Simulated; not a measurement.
Y2C in space group R-3m (No. 166; Y on 6c, C on 3a), PBEsol in a plane-wave PAW code, all energies at zero smearing, with the estimated change up to a 700 eV cutoff added, with one set of potentials and settings (totals compare only within such a set). Cell of 3 atoms (2 Y, 1 C): -7837.821 eV.

| element | reference phase | E (eV/atom) |
|---|---|---|
| Y | P6_3/mmc, 2 atoms in the cell | -3795.0735 |
| C | P6_3/mmc, 4 atoms in the cell | -246.6950 |

Formation energy per atom, worked out: (-7837.821 − 2×(-3795.0735) − 1×(-246.6950))/3 = -0.326 eV/atom (-31 kJ per mol of atoms), at 0 K, without zero-point energy or fitted corrections.

Measured, for comparison: ΔH_f (eV/atom) -0.33 [room temperature; 298 K; as given in Amanda Wang, Ryan Kingsbury, Matthew McDermott et al., Scientific Reports (2021), doi:10.1038/s41598-021-94550-5] against -0.33. The calculation is for a static lattice.

The workflow started from a Materials Project entry (that database holds measured and hypothetical structures alike); the Crystallography Open Database files this formula in space group No. 166, but the cells were not matched. Whether it is the stable phase at ambient conditions was not checked. The PBEsol relaxation kept the symmetry of its start; whether a distortion lowers the energy is not shown. The run is not spin-polarised. The references are the lowest solids computed at this level, not always the standard phases.

Potentials: the later of the program's two PAW sets.
